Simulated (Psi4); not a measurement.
# C2H2F2 (vinylidene fluoride) at HF/3-21G

Aim: the vertical ionisation energy of C2H2F2 (vinylidene fluoride) at HF/3-21G, from 2 runs. 

The results are computed with Psi4 1.11.

2 further runs of the same task are left out: 2 set aside as unsound or not needed. Runs told in other sessions of the task aren't counted.

**The experiment to reproduce.**

NIST CCCBDB quotes, for the gas: dipole moment 1.38 D.

How close the calculation comes is told below.

## (1) Starting point

The species is C2H2F2 (6 atoms), meant as a singlet with charge 0. SMILES: `C=C(F)F`. Geometry: relaxed at PBE0-D4/def2-TZVP.

Bond lengths: C1–C2 1.315 Å, C2–F3 1.313 Å, C2–F4 1.313 Å, C1–H5 1.079 Å, C1–H6 1.079 Å. Angles: C1–C2–F3 125.2°, C1–C2–F4 125.2°, F3–C2–F4 109.6°, C2–C1–H5 119.7°, C2–C1–H6 119.7°, H5–C1–H6 120.6°.

## (2) Energy and gradient at HF/3-21G

c2h2f2.in reads:

```
memory 1600 mb

molecule mol {
  0 1
  C     -0.21901926     0.89006100    -1.02876690
  C      0.19842124    -0.74568593     0.79387394
  F     -0.85963641    -0.68710442     3.03792372
  F      1.73703625    -2.68737952     0.64817606
  H      0.74493004     0.68143524    -2.81266836
  H     -1.52236337     2.42792012    -0.72603278
  units bohr
  symmetry c1
}

set globals {
  basis 3-21G
  reference rhf
  puream true
  e_convergence 1e-09
  d_convergence 1e-08
  scf_type pk
}

result, w = gradient('hf', return_wfn=True)
oeprop(w, 'QUADRUPOLE', 'DIPOLE', 'WIBERG_LOWDIN_INDICES')
```

The run is started by

```
$ psi4 -n 1 c2h2f2.in c2h2f2.out
```

c2h2f2.out:

```text
[...]
  Running in c1 symmetry.
[...]
  Nuclear repulsion =  118.253191779495239
[...]
  Multiplicity = 1
[...]
  Nalpha       = 16
  Nbeta        = 16
[...]
    Number of basis functions: 40
[...]
   @RHF iter   1:  -274.15580885855849   -5.46823e-01   1.03405e-02 ADIIS/DIIS
[...]
   @RHF iter  11:  -274.24600308537873   -2.38742e-12   3.64310e-09 DIIS
[...]
    Orbital Energies [Eh]
    ---------------------
    Doubly Occupied:
       1A    -26.216798     2A    -26.216728     3A    -11.381102
       4A    -11.191093     5A     -1.703535     6A     -1.631469
       7A     -1.078801     8A     -0.866660     9A     -0.785646
      10A     -0.755747    11A     -0.744483    12A     -0.670876
      13A     -0.647011    14A     -0.626694    15A     -0.597170
      16A     -0.392197
[...]
  @RHF Final Energy:  -274.24600308537873
   => Energetics <=
    Nuclear Repulsion Energy =            118.2531917794952392
    One-Electron Energy =                -613.9863723986400146
    Two-Electron Energy =                 221.4871775337660154
    Total Energy =                       -274.2460030853787885
[...]
  -Total Gradient:
     Atom            X                  Y                   Z
    ------   -----------------  -----------------  -----------------
       1       -0.002191958472     0.008657187491    -0.009663387857
       2        0.007725079947    -0.030277852511     0.033736340658
       3        0.010184061058    -0.001355177490    -0.020269905282
       4       -0.014300949434     0.017500044346     0.002272504942
       5        0.004735390094    -0.001459378786    -0.008039552935
       6       -0.006151623193     0.006935176950     0.001964000472
[...]
 Multipole Moments:
 ------------------------------------------------------------------------------------
     Multipole            Electronic (a.u.)      Nuclear  (a.u.)        Total (a.u.)
 ------------------------------------------------------------------------------------
 L = 1.  Multiply by 2.5417464519 to convert [e a0] to [Debye]
 Dipole X            :          0.7137362           -0.8221528           -0.1084166
 Dipole Y            :         -2.7965780            3.2212958            0.4247178
 Dipole Z            :          3.1161235           -3.5894198           -0.4732963
 Magnitude           :                                                    0.6450959
 L = 2.  Multiply by 1.3450342976 to convert [e a0^2] to [Debye ang]
 Quadrupole XX       :        -52.3350816           35.6947881          -16.6402935
 Quadrupole XY       :         36.2285624          -36.2552577           -0.0266953
[...]
```

Run time: 2.2 s. Hardware: 1 thread of Intel Xeon Platinum 8259CL at 2.50GHz (Skylake/Cascade Lake), shared host; peak memory 0.18 GiB.

## (3) The doublet cation

job.in reads:

```
memory 1600 mb

molecule {
  1 2
  C     -0.115900     0.471000    -0.544400
  C      0.105000    -0.394600     0.420100
  F     -0.454900    -0.363600     1.607600
  F      0.919200    -1.422100     0.343000
  H      0.394200     0.360600    -1.488400
  H     -0.805600     1.284800    -0.384200
  symmetry c1
  no_reorient
  no_com
}

set globals {
  basis 3-21G
  reference uhf
  puream true
  e_convergence 1e-09
  d_convergence 1e-08
  scf_type pk
  maxiter 100
}

e_tot = gradient("scf")
print_variables()
```

The run is started by

```
$ psi4 job.in job.out -n 1
```

job.out, cut to the lines that bear on the results:

```text
[...]
  Running in c1 symmetry.
[...]
  Nuclear repulsion =  118.253191627133290
[...]
  Multiplicity = 2
[...]
  Nalpha       = 16
  Nbeta        = 15
[...]
    Number of basis functions: 40
[...]
   @UHF iter   1:  -273.78765004323009   -1.78664e-01   1.04814e-02 DIIS/ADIIS
[...]
   @UHF iter  15:  -273.88969030806004   -2.21689e-12   6.35267e-09 DIIS
[...]
   @S^2 Observed:                7.545964956E-01
[...]
  @UHF Final Energy:  -273.88969030806004
   => Energetics <=
    Nuclear Repulsion Energy =            118.2531916271332904
    One-Electron Energy =                -603.8815428595105459
    Two-Electron Energy =                 211.7386609243172302
    Total Energy =                       -273.8896903080600396
  UHF NO Occupations:
  HONO-2 :   14  A 1.9995066
  HONO-1 :   15  A 1.9988482
  HONO-0 :   16  A 1.0000000
  LUNO+0 :   17  A 0.0011518
  LUNO+1 :   18  A 0.0004934
[...]
 Multipole Moments:
 ------------------------------------------------------------------------------------
     Multipole            Electronic (a.u.)      Nuclear  (a.u.)        Total (a.u.)
 ------------------------------------------------------------------------------------
 L = 1.  Multiply by 2.5417464519 to convert [e a0] to [Debye]
 Dipole X            :         -7.1040838            6.9955771           -0.1085066
 Dipole Y            :         26.8516246          -26.3947497            0.4568749
 Dipole Z            :        -28.7729442           28.2268391           -0.5461051
 Magnitude           :                                                    0.7202355
[...]
  -Total Gradient:
     Atom            X                  Y                   Z
    ------   -----------------  -----------------  -----------------
       1        0.015122598461    -0.059187269172     0.065931802286
       2       -0.024417155381     0.095670317173    -0.106605747787
       3       -0.009314149963    -0.008079874990     0.034189733319
       4        0.019010100799    -0.029903236736     0.008129795374
       5        0.002271822745    -0.001158886368    -0.003090735390
       6       -0.002673216662     0.002658950094     0.001445152196
[...]
```

Wall time 2.3 s (1 thread of Intel Xeon Platinum 8259CL at 2.50GHz (Skylake/Cascade Lake), shared host); peak memory 0.18 GiB.

## (4) What came out

Level: HF/3-21G.

| quantity | value |
| --- | --- |
| singlet C2H2F2: total energy | -274.24600 Eh |
| singlet C2H2F2: dipole moment | 1.64 D |
| singlet C2H2F2: HOMO energy | -10.67 eV |
| singlet C2H2F2: LUMO energy | 5.08 eV |
| singlet C2H2F2: HOMO–LUMO gap | 15.75 eV |
| singlet C2H2F2: largest force on an atom | 2.365 eV/Å |
| doublet cation: total energy | -273.88969 Eh |
| doublet cation: HOMO energy (highest over α and β) | -20.83 eV |
| doublet cation: LUMO energy (lowest over α and β) | -8.80 eV |
| doublet cation: ⟨S²⟩ | 0.755 |
| doublet cation: largest force on an atom | 7.472 eV/Å |
| vertical ionisation energy (to the doublet cation) | 9.696 eV |

**Reading.** The vertical ionisation energy comes to 9.70 eV (935 kJ/mol). The largest force (singlet C2H2F2) is 2.36 eV/Å: the shape isn't a stationary point for this species at this level. −ε(HOMO) before ionisation, 10.67 eV, is 0.98 eV above this ionisation energy. At HF/3-21G: Experiment gives 1.38 D for the dipole moment (NIST CCCBDB), so the computed value is 0.26 D (19 %) too high.
